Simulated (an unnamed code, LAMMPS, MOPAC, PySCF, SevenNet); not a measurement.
## Ladder of methods for the bulk modulus B0 of diamond-structure Ge

Reference value: 77.3 GPa (measured, low-temperature value with the zero-point effect removed, our sources range from 77.3 to 79.4; as tabulated in Tanner et al. (2021), arXiv:2110.11888).

### Question
What do Tersoff Ge.tersoff (a germanene fit), PM6 semi-empirical Hartree-Fock (MOPAC), SevenNet-0, LDA, PBE, PBE-D4, r²SCAN-D4, B3LYP (VWN-RPA form), r²SCAN0, Hartree–Fock, MP2, CCSD(T) give, and how far is each from the reference?

### Answer

```
level (code)                                   value (GPa)  cell (Å³/atom)  error (%)
---------------------------------------------  -----------  --------------  ---------
Tersoff Ge.tersoff (a germanene fit) (LAMMPS)         85.1           21.40      +10.1
PM6 semi-empirical Hartree-Fock (MOPAC)                138           22.47        +79
SevenNet-0                                            43.3           23.76        -44
LDA (unnamed code)                                          71.3           22.20       -7.8
PBE (unnamed code)                                          59.0           23.90        -24
PBE-D4 (unnamed code)                                       64.6           23.08      -16.4
r²SCAN-D4 (unnamed code)                                    72.9           22.62       -5.7
B3LYP (VWN-RPA form) (unnamed code)                         58.0           24.07        -25
r²SCAN0 (unnamed code)                                      80.3           22.40       +3.9
Hartree–Fock (unnamed code)                                 83.4           23.57       +7.9
MP2 (PySCF)                                       74.2 ± 2           22.65       -4.0
CCSD(T) (PySCF)                                   70.1 ± 2           22.96       -9.3
```

Once the reference is moved by up to 2.7 % (a margin picked here for doubts on the reference and the settings) and values within 1.7 % count as equal, the nearest can be r²SCAN0 (+3.9 %) or MP2 (-4.0 %). Among them PM6 semi-empirical Hartree-Fock (MOPAC) (+79 %) misses by most.

A ± on a computed value is a rough bar: the spread of its extrapolation, a floor set from checks against published values, or a statistical error. PM6 semi-empirical Hartree-Fock (MOPAC): the method was fitted mainly to molecules. PM6 semi-empirical Hartree-Fock (MOPAC): the run uses a supercell at the zone centre in place of a k mesh. Each level is taken at its own relaxed cell. Cutoffs and k meshes differ between the levels. The unnamed code's density-functional and Hartree–Fock values are scalar-relativistic unless marked +SOC, with PAW data made under PBE.

Empirical potentials (Tersoff Ge.tersoff (a germanene fit)) are fitted to chosen data: where that held the value shown, agreement is built in, and what lay outside the fit can be far off. Machine-learned potentials (SevenNet-0) are trained on DFT data: a solid inside that data is no test of them.

Differences are worked out from the printed values.

The unnamed code is a first-principles code.
